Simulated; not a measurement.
According to plane-wave PAW r²SCAN, WSe$_{2}$ in the hexagonal phase (P6_3/mmc; W on 2c, Se on 4f) relaxes to a = 3.315 Å, c = 13.720 Å. W has 6 nearest neighbours from 2.53 Å (trigonal prismatic); Se has 3 nearest neighbours from 2.53 Å (trigonal pyramidal). Against the elements it lies at -59 kJ/mol-atom, with no fitted shifts.

It is gapped at this level: 1.33 eV (indirect). The valence maximum lies at Γ and the conduction minimum on the K–Γ line, 46 % of the way from K (6 equivalent valleys).

Measured, for comparison: gap (eV) 1.20 [bulk 2H; room temperature; as given in Carlos M. O. Bastos, Rafael Besse, Juarez L. F. Da Silva et al., Physical Review Materials (2019), arXiv:1903.08112] against 1.33 (no spin–orbit coupling); a (Å) 3.282 [room temperature; 300 K; as given in arXiv:1605.07067] against 3.315; c (Å) 12.960 [room temperature; 300 K; as given in arXiv:1605.07067] against 13.720. The calculation is for a static lattice.

Symmetry was held in the r²SCAN relaxation. The run is not spin-polarised. A crystal of weakly bound layers computed without a dispersion correction: the cell and the soft elastic constants depend strongly on that. The references are the lowest solids computed at this level, not always the standard phases. Spin–orbit coupling is left out wherever it is not named.

Potentials: the earlier of the program's two PAW sets. The files were generated under PBE; for other functionals the program regenerates the frozen cores, and for LDA and PBEsol the local potential too.
